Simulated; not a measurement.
# C2H2OS2: single points with varied inputs, part 2 of 2

Gaussian basis; the settings change from run to run. Earlier steps stand in the parts before.

## (7) wB97/cc-pVTZ

This run has atoms shaken by 0.03 Å, relativity set to scalar.

in.yaml reads:

```yaml
crystal:
  periodic: [false, false, false]
  atoms:
    - {symbol: S, position_ang: [-1.438341, -2.142132, 0.699898]}
    - {symbol: C, position_ang: [-0.819445, -0.757101, 0.256278]}
    - {symbol: O, position_ang: [0.453074, -0.616673, 0.027304]}
    - {symbol: C, position_ang: [0.847022, 0.679175, -0.298114]}
    - {symbol: S, position_ang: [2.343779, 1.093227, -0.586167]}
    - {symbol: H, position_ang: [-1.456648, 0.133749, 0.133463]}
    - {symbol: H, position_ang: [0.031783, 1.392657, -0.359943]}
basis:
  gaussian: {orbitals: cc-pVTZ}
hamiltonian: {xc: {name: wB97}, pseudopotentials: {relativity: scalar}}
output: {forces: true}
```

Command:

```console
dft run in.yaml --threads 2 --pin off --events-out ev --progress --plain --max-ram 4352MiB
```

Standard output, shortened:

```text
Functional definition: wB97
  name "wB97"
  cite "Chai & Head-Gordon, J. Chem. Phys. 128, 084106 (2008) doi:10.1063/1.2834918"
  cite "Becke, J. Chem. Phys. 107, 8554 (1997) doi:10.1063/1.475007"
[...]
  # The coefficients of nought are those of the uniform gas.
[...]
      + integral(e_c_pw_opposite_spin*poly(b97_u_opposite, 1, cos1, cos2, cos3, cos4))
1151 factors; their error is unknown
309 factors; integrals over basis functions are off by at most 2.4e-5 eV
[...]
mean field -25878.06897446 eV, -951.0014940264 hartree, gradient 5.2e-5 eV, S^2 0.000000; 0 other end points of the search recorded, 0 dependent functions left out
[...]
reference -25878.06896528 eV, -951.0014936887 hartree; 27, 27 occupied and 159, 159 virtual orbitals, 1151 factors
Total energy: -25878.06896528 eV, -951.0014936887 hartree
Relativity: scalar
Atom 0 at    -1.438341    -2.142132     0.699898 Å, force    -0.593510    -0.966254     0.309751 eV/Å
Atom 1 at    -0.819445    -0.757101     0.256278 Å, force    -2.325060    -0.072704     0.377442 eV/Å
Atom 2 at     0.453074    -0.616673     0.027304 Å, force     2.234363     1.894458    -0.703292 eV/Å
Atom 3 at     0.847022     0.679175    -0.298114 Å, force     0.142099    -0.583022    -0.030878 eV/Å
Atom 4 at     2.343779     1.093227    -0.586167 Å, force     0.441739    -0.055679    -0.018572 eV/Å
Atom 5 at    -1.456648     0.133749     0.133463 Å, force     0.417019    -0.115251    -0.039734 eV/Å
Atom 6 at     0.031783     1.392657    -0.359943 Å, force    -0.316650    -0.101548     0.105283 eV/Å
Dipole moment:    -0.209418     0.503923    -0.096368 e Å
```

Run time: 8 s. Hardware: 2 threads of AMD EPYC 7B13, shared host; peak memory 0.35 GiB.

Largest force 3.013 eV/Å, dipole 2.66 D.

## (8) rPW86-PBE/aug-cc-pVDZ

Set apart from the defaults: multiplicity 3, finite nuclei.

in.yaml reads:

```yaml
crystal:
  periodic: [false, false, false]
  atoms:
    - {symbol: S, position_ang: [-1.437470, -2.167197, 0.696174]}
    - {symbol: C, position_ang: [-0.845732, -0.745673, 0.275419]}
    - {symbol: O, position_ang: [0.473363, -0.529121, 0.067830]}
    - {symbol: C, position_ang: [0.875062, 0.713063, -0.286603]}
    - {symbol: S, position_ang: [2.402733, 1.088274, -0.557449]}
    - {symbol: H, position_ang: [-1.454239, 0.149762, 0.124968]}
    - {symbol: H, position_ang: [0.047684, 1.422892, -0.366039]}
basis:
  gaussian: {orbitals: aug-cc-pVDZ, nuclear_model: gaussian}
magnetization: {spin_polarized: true, initial_magnetization: 2}
hamiltonian: {xc: {name: rPW86-PBE}}
output: {forces: true}
```

The command is unchanged.

Standard output, shortened:

```text
Functional definition: rPW86-PBE
  name "rPW86-PBE"
  cite "Murray, Lee & Langreth, J. Chem. Theory Comput. 5, 2754 (2009) doi:10.1021/ct900365q"
  cite "Perdew, Burke & Ernzerhof, Phys. Rev. Lett. 77, 3865 (1996) doi:10.1103/PhysRevLett.77.3865"
  parent pbe
[...]
1419 factors; their error is unknown
[...]
mean field -25849.30147206 eV, -949.9443078123 hartree, gradient 1.7e-5 eV, S^2 2.005740; 6 other end points of the search recorded, 0 dependent functions left out
[...]
reference -25849.30162237 eV, -949.9443133362 hartree; 28, 26 occupied and 113, 115 virtual orbitals, 1419 factors
Total energy: -25849.30162237 eV, -949.9443133362 hartree
Atom 0 at    -1.437470    -2.167197     0.696174 Å, force    -1.156119    -2.894257     0.850941 eV/Å
Atom 1 at    -0.845732    -0.745673     0.275419 Å, force     0.557824     2.311245    -0.636700 eV/Å
Atom 2 at     0.473363    -0.529121     0.067830 Å, force     0.470222    -0.525589     0.075304 eV/Å
Atom 3 at     0.875062     0.713063    -0.286603 Å, force    -2.428257    -0.220295     0.337128 eV/Å
Atom 4 at     2.402733     1.088274    -0.557449 Å, force     3.103656     0.716989    -0.539046 eV/Å
Atom 5 at    -1.454239     0.149762     0.124968 Å, force    -0.329249     0.258843    -0.025699 eV/Å
Atom 6 at     0.047684     1.422892    -0.366039 Å, force    -0.218077     0.353063    -0.061927 eV/Å
Dipole moment:    -0.264909     0.296159    -0.042415 e Å
```

It took 27 s on 2 threads of AMD EPYC 7B13, shared host; peak memory 0.54 GiB.

Largest force 3.231 eV/Å, dipole 1.92 D, ⟨S²⟩ 2.006.

## (9) B3LYP5/def2-TZVPP

Set apart from the defaults: atoms shaken by 0.03 Å.

in.yaml reads:

```yaml
crystal:
  periodic: [false, false, false]
  atoms:
    - {symbol: S, position_ang: [-1.486015, -2.214886, 0.722435]}
    - {symbol: C, position_ang: [-0.827419, -0.730644, 0.312369]}
    - {symbol: O, position_ang: [0.479177, -0.538246, 0.037184]}
    - {symbol: C, position_ang: [0.863776, 0.696298, -0.281806]}
    - {symbol: S, position_ang: [2.387564, 1.104119, -0.559174]}
    - {symbol: H, position_ang: [-1.488348, 0.105620, 0.127162]}
    - {symbol: H, position_ang: [0.024827, 1.442158, -0.368760]}
basis:
  gaussian: {orbitals: def2-TZVPP}
hamiltonian: {xc: {name: B3LYP5}}
output: {forces: true}
```

The command is unchanged.

Standard output, shortened:

```text
Functional definition: B3LYP5
  name "B3LYP5"
  cite "Stephens, Devlin, Chabalowski & Frisch, J. Phys. Chem. 98, 11623 (1994) doi:10.1021/j100096a001"
  cite "Becke, Phys. Rev. A 38, 3098 (1988) doi:10.1103/PhysRevA.38.3098"
  cite "Lee, Yang & Parr, Phys. Rev. B 37, 785 (1988) doi:10.1103/PhysRevB.37.785"
  cite "Vosko, Wilk & Nusair, Can. J. Phys. 58, 1200 (1980) doi:10.1139/p80-159"
[...]
1221 factors; their error is unknown
[...]
mean field -25820.47037263 eV, -948.8847844508 hartree, gradient 2.3e-5 eV, S^2 0.000000; 0 other end points of the search recorded, 0 dependent functions left out
[...]
reference -25820.47061374 eV, -948.8847933114 hartree; 27, 27 occupied and 178, 178 virtual orbitals, 1221 factors
Total energy: -25820.47061374 eV, -948.8847933114 hartree
Atom 0 at    -1.486015    -2.214886     0.722435 Å, force     1.122338     2.047144    -0.426850 eV/Å
Atom 1 at    -0.827419    -0.730644     0.312369 Å, force    -1.395136    -2.806984     0.174224 eV/Å
Atom 2 at     0.479177    -0.538246     0.037184 Å, force    -0.581531    -0.684527     0.521070 eV/Å
Atom 3 at     0.863776     0.696298    -0.281806 Å, force    -0.203067     1.831068    -0.541822 eV/Å
Atom 4 at     2.387564     1.104119    -0.559174 Å, force     0.212154     0.009569    -0.015540 eV/Å
Atom 5 at    -1.488348     0.105620     0.127162 Å, force     0.172265     0.409080     0.116419 eV/Å
Atom 6 at     0.024827     1.442158    -0.368760 Å, force     0.672978    -0.805350     0.172500 eV/Å
Dipole moment:    -0.299289     0.391924    -0.066414 e Å
```

Run time: 5.5 s. Hardware: 2 threads of AMD EPYC 7B13, shared host; peak memory 0.53 GiB.

Largest force 3.139 eV/Å, dipole 2.39 D.

## (10) PBE0/STO-3G

Options: D3(BJ) with three-body dispersion, relativity set to none.

in.yaml reads:

```yaml
crystal:
  periodic: [false, false, false]
  atoms:
    - {symbol: S, position_ang: [-1.437470, -2.167197, 0.696174]}
    - {symbol: C, position_ang: [-0.845732, -0.745673, 0.275419]}
    - {symbol: O, position_ang: [0.473363, -0.529121, 0.067830]}
    - {symbol: C, position_ang: [0.875062, 0.713063, -0.286603]}
    - {symbol: S, position_ang: [2.402733, 1.088274, -0.557449]}
    - {symbol: H, position_ang: [-1.454239, 0.149762, 0.124968]}
    - {symbol: H, position_ang: [0.047684, 1.422892, -0.366039]}
basis:
  gaussian: {orbitals: STO-3G}
hamiltonian: {xc: {name: PBE0}, dispersion: d3bjatm, pseudopotentials: {relativity: none}}
output: {forces: true}
```

Launched as before.

Standard output, shortened:

```text
Functional definition: PBE0
  name "PBE0"
  cite "Adamo & Barone, J. Chem. Phys. 110, 6158 (1999) doi:10.1063/1.478522"
  cite "Perdew, Burke & Ernzerhof, Phys. Rev. Lett. 77, 3865 (1996) doi:10.1103/PhysRevLett.77.3865"
  parent pbe
[...]
438 factors; integrals over basis functions are off by at most 4.4e-5 eV
[...]
mean field -25517.38286300 eV, -937.7465239121 hartree, gradient 3.8e-5 eV, S^2 0.000000; 0 other end points of the search recorded, 0 dependent functions left out
[...]
reference -25517.38287511 eV, -937.7465243569 hartree; 27, 27 occupied and 8, 8 virtual orbitals, 438 factors
Total energy: -25517.53046449 eV, -937.7519481665 hartree
Atom 0 at    -1.437470    -2.167197     0.696174 Å, force    -0.140289    -0.506739     0.141809 eV/Å
Atom 1 at    -0.845732    -0.745673     0.275419 Å, force    -2.361519    -0.749683     0.461083 eV/Å
Atom 2 at     0.473363    -0.529121     0.067830 Å, force     1.927757    -2.155025     0.308533 eV/Å
Atom 3 at     0.875062     0.713063    -0.286603 Å, force     1.087389     2.174025    -0.664910 eV/Å
Atom 4 at     2.402733     1.088274    -0.557449 Å, force     0.534845     0.065589    -0.078661 eV/Å
Atom 5 at    -1.454239     0.149762     0.124968 Å, force    -0.285495     0.788206    -0.161778 eV/Å
Atom 6 at     0.047684     1.422892    -0.366039 Å, force    -0.762686     0.383626    -0.006076 eV/Å
Dipole moment:    -0.223771     0.250169    -0.035830 e Å
```

Run time: 0.7 s. Hardware: 2 threads of AMD EPYC 7B13, shared host.

Largest force 2.908 eV/Å, dipole 1.62 D.

## (11) The runs in one table

```tsv
level	charge	multiplicity	geometry	functions	energy (eV)	time
CAM-B3LYP/def2-TZVPP	0	3	shaken, point charge	205	-25820.301	13 s
r2SCAN50/def2-TZVPD	0	1	relaxed	224	-25819.625	9.5 s
r2SCAN/aug-pcseg-2	-1	2	shaken, point charge	284	-25817.143	26 s
wPBEh/cc-pVDZ	0	1	shaken	88	-25809.409	1.7 s
r2SCAN0/def2-mTZVPP	0	1	shaken	126	-25819.233	2.9 s
wB97/cc-pVTZ	0	1	shaken	186	-25878.069	8 s
rPW86-PBE/aug-cc-pVDZ	0	3	relaxed	141	-25849.302	27 s
B3LYP5/def2-TZVPP	0	1	shaken	205	-25820.471	5.5 s
PBE0/STO-3G	0	1	relaxed	35	-25517.530	0.7 s
```

## (12) Outcome

What follows sums up all 2 parts.

```
                                         quantity                        value
                                             runs                            9
                                         quickest           PBE0/STO-3G, 0.7 s
                                          slowest  rPW86-PBE/aug-cc-pVDZ, 27 s
spread of total energies, same state and geometry                     302.1 eV
                  dipole, same state and geometry               1.62 to 2.49 D
```

rPW86-PBE/aug-cc-pVDZ took 39 times as long as PBE0/STO-3G. The jobs differ in tasks and options as well as level. Total energies at one charge and spin differ by 302 eV between levels, so only differences within one level mean anything. At the PBE0-D4/def2-TZVP geometry and in the same state, runs without warnings or point charges leave forces up to 2.91 eV/Å (PBE0/STO-3G), against 6.8 eV/Å where the atoms were moved.
